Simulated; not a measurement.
# H2O (water) at PBE/3-21G

What is the vertical electron affinity of H2O (water) at PBE/3-21G? 

The calculation is run with an electronic-structure code.

67 further runs of the same task are left out: 1 that didn't finish, 66 set aside as unsound or not needed.

**Experimental background.**

The water molecule has been measured as vapour, isolated in solid neon, and enclosed singly in $\mathrm{C_{60}}$, where the cage alters its properties.

Infrared absorption of solid $\mathrm{H_2O@C_{60}}$ at 5 K puts the bending fundamental $\nu_2$ at $1569.2\ \mathrm{cm^{-1}}$ for ortho and $1571.0\ \mathrm{cm^{-1}}$ for para water, and the symmetric stretch $\nu_1$ at $3573.2$ and $3573.7\ \mathrm{cm^{-1}}$ respectively [2]. The antisymmetric stretch $\nu_3$, an average of two rovibrational lines, is $3659.6\ \mathrm{cm^{-1}}$ [2]. Combination bands lie at $5205.2$ ($\nu_2+\nu_3$), $6716.6$ ($2\nu_2+\nu_3$, 10 K) and $7065.8\ \mathrm{cm^{-1}}$ ($\nu_1+\nu_3$) [2]. The overtones $2\nu_2$, $3105.5\ \mathrm{cm^{-1}}$ at 10 K, and $2\nu_1$, $7027.0\ \mathrm{cm^{-1}}$, are estimates from para lines less their rotational energy [2]. Relative to free water, the cage lowers the bend and its overtone by 1.6% and the other frequencies by about 2.4% [2]. In solid neon at 6.5 K, a water band in the bending region appears at $1595.9\ \mathrm{cm^{-1}}$ [3]. Anharmonicity places the fundamentals of free water below its harmonic wavenumbers, by roughly $180\ \mathrm{cm^{-1}}$ for the stretches and $50\ \mathrm{cm^{-1}}$ for the bend, and the cage shift is additional.

The caged molecule also absorbs at $110\ \mathrm{cm^{-1}}$ through quantised motion of its centre of mass [2]. Fitted ground-state rotational constants, which absorb translation–rotation coupling, are $A=24.15\pm0.17$, $B=15.3\pm0.8$ and $C=8.48\pm0.07\ \mathrm{cm^{-1}}$ [2]. The dipole moment is $0.50\pm0.05$ D from infrared intensities, against $0.51\pm0.05$ D from earlier dielectric measurements [2]. Both are about a quarter of the free-molecule value, a reduction ascribed to the opposing dipole induced in the cage [2].

For $\mathrm{H_2{}^{17}O}$ vapour at 0.1–0.3 Pa, Lamb-dip spectroscopy gives $216698971.73\pm0.02$ MHz for the $1_{11}\leftarrow0_{00}$ line of the $(200)\leftarrow(000)$ overtone, with hyperfine structure removed [4]. This is a single rovibrational line, not the band origin. The $^{17}\mathrm{O}$ quadrupole coupling constants in the excited (200) state are $\chi_{aa}=-8.86\pm0.09$ and $\chi_{bb}=-1.86\pm0.14$ MHz, with $3\sigma$ uncertainties [4].

Electron impact gives an appearance energy of $12.6\pm0.5$ eV for $\mathrm{H_2O^+}$, measured on residual water from a copper carboxylate sample [5]. Emission from excited $\mathrm{H_2O^+}$ in high bending levels begins at $15.8\pm0.3$ eV, compared with an earlier $15.0\pm0.5$ eV [1]; these are not lowest ionisation energies.

Dissociation to $\mathrm{OH}(A\,^2\Sigma^+)$ has an emission threshold of $9.4\pm0.3$ eV, just above the thermochemical minimum, while an earlier measurement gave $9.0\pm0.3$ eV [1]. The two agree within their uncertainties. Balmer-$\alpha$ emission from the hydrogen fragment starts at $17.74\pm0.3$ eV, and emission from $\mathrm{OH^+}(A\,^3\Pi)$ at about $23.0\pm0.3$ eV [1]. The latter exceeds its thermochemical minimum by more than 1 eV, so it is better read as an onset of detectable emission than as a reaction energy.

Sources

[1] "Diagnostics of collisions between electrons and water molecules in near-ultraviolet and visible wavelengths" (2019, arXiv:1909.08878)
[2] "Infrared spectroscopy of endohedral water in C$_{60}$" (2021, arXiv:2102.06389)
[3] "Separate silicate and carbonaceous solids formed from mixed atomic and molecular species diffusing in neon ice" (2020, arXiv:2002.10728)
[4] "Hyperfine-Resolved Near-Infrared Spectra of H217O" (2021, doi:10.1021/acs.jpca.1c05681)
[5] "Electron interaction with copper(II) carboxylate compounds" (2018, doi:10.3762/bjnano.9.38)

The runs below aren't set against these values.

### 1 Starting point

The species is H2O (3 atoms), meant as a singlet with charge 0. As SMILES, `O`. The coordinates come from a PBE0-D4/def2-TZVP relaxation.

Bond lengths: O1–H2 0.960 Å, O1–H3 0.960 Å. Angles: H2–O1–H3 105.1°.

### 2 The energy at PBE/3-21G

The input, input.yaml:

```yaml
crystal:
  periodic: [false, false, false]
  atoms:
    - symbol: O
      position_ang: [-0.302700, 0.200200, -0.140600]
    - symbol: H
      position_ang: [0.466500, 0.548400, 0.315300]
    - symbol: H
      position_ang: [-0.163800, -0.748600, -0.174700]
basis:
  gaussian:
    orbitals: 3-21G.json
accuracy: high
hamiltonian:
  xc: pbe
```

The basis set 3-21G is read from a file made from the Basis Set Exchange's data (not shown).

Run with:

```console
$ dft run input.yaml --threads 1 --pin off --max-ram 2610MiB --events-out events.jsonl --progress --plain --runs-dir runs
```

Output:

```text
Warning: RAYON_NUM_THREADS=1 ignored (pool sized by the plan → 1); use --threads N
Functional definition: PBE
  name "PBE"
  parameter kappa = 0.804
  parameter beta = 0.06672455060314922
  exchange = pbe_x(kappa = kappa, mu = beta*pi^2/3)
  correlation = pbe_c(beta = beta)
190 factors; integrals over basis functions are off by at most 5.7e-9 eV
mean field evaluation 1: about -2061.7617 eV, gradient 4.5e1 eV
mean field evaluation 2: about -2057.3544 eV, gradient 6.6e1 eV
mean field evaluation 4: about -2064.8875 eV, gradient 3.4e-1 eV
mean field evaluation 8: about -2064.8808 eV, gradient 8.7e-4 eV
mean field evaluation 16: about -2064.8808 eV, gradient 6.5e-8 eV
mean field -2064.88077669 eV, -75.8829689169 hartree, gradient 6.5e-8 eV, S^2 0.000000; 0 other end points of the search recorded, 0 dependent functions left out
reference -2064.88077773 eV, -75.8829689549 hartree; 5, 5 occupied and 8, 8 virtual orbitals, 190 factors
Total energy: -2064.88077773 eV, -75.8829689549 hartree
```

It took 0.48 s on 1 thread of Arm Neoverse N1, shared host.

### 3 The doublet anion at the same level

The input, run.yaml:

```yaml
crystal:
  periodic: [false, false, false]
  atoms:
    - {symbol: O, position_ang: [-0.302700, 0.200200, -0.140600]}
    - {symbol: H, position_ang: [0.466500, 0.548400, 0.315300]}
    - {symbol: H, position_ang: [-0.163800, -0.748600, -0.174700]}
basis:
  gaussian: {orbitals: 3-21G.json}
accuracy: high
total_charge: -1
hamiltonian: {xc: pbe}
magnetization: {spin_polarized: true, initial_magnetization: 1}
```

The basis set 3-21G is read from a file made from the Basis Set Exchange's data (not shown).

Run with:

```console
$ dft run run.yaml --threads 1 --pin off --max-ram 2610MiB --events-out events.jsonl --progress --plain --runs-dir runs
```

Output (excerpt; [...] marks lines left out):

```text
Warning: RAYON_NUM_THREADS=1 ignored (pool sized by the plan → 1); use --threads N
[... 6 set-up lines as earlier in the session ...]
190 factors; integrals over basis functions are off by at most 5.7e-9 eV
mean field evaluation 1: about -2057.8055 eV, gradient 1.8e1 eV
mean field evaluation 2: about -2056.6886 eV, gradient 2.8e1 eV
mean field evaluation 4: about -2058.9061 eV, gradient 8.3e-2 eV
mean field evaluation 8: about -2058.9011 eV, gradient 2.7e-3 eV
mean field evaluation 16: about -2058.9011 eV, gradient 9.9e-8 eV
mean field -2058.90107431 eV, -75.6632189076 hartree, gradient 9.9e-8 eV, S^2 0.751181; 0 other end points of the search recorded, 0 dependent functions left out
reference -2058.90107582 eV, -75.6632189633 hartree; 6, 5 occupied and 7, 8 virtual orbitals, 190 factors
Total energy: -2058.90107582 eV, -75.6632189633 hartree
```

Wall time 0.8 s (1 thread of Arm Neoverse N1, shared host).

### 4 Results

Level: PBE/3-21G.

```
                                         quantity         value
                        singlet H2O: total energy  -75.88297 Eh
                      doublet anion: total energy  -75.66322 Eh
                              doublet anion: ⟨S²⟩         0.751
vertical electron affinity (to the doublet anion)     -5.980 eV
```

**Reading.** The anion lies 5.98 eV (577 kJ/mol) above the neutral: the electron isn't bound at this level, and such a value depends on the basis. Without diffuse functions anions come out too high.
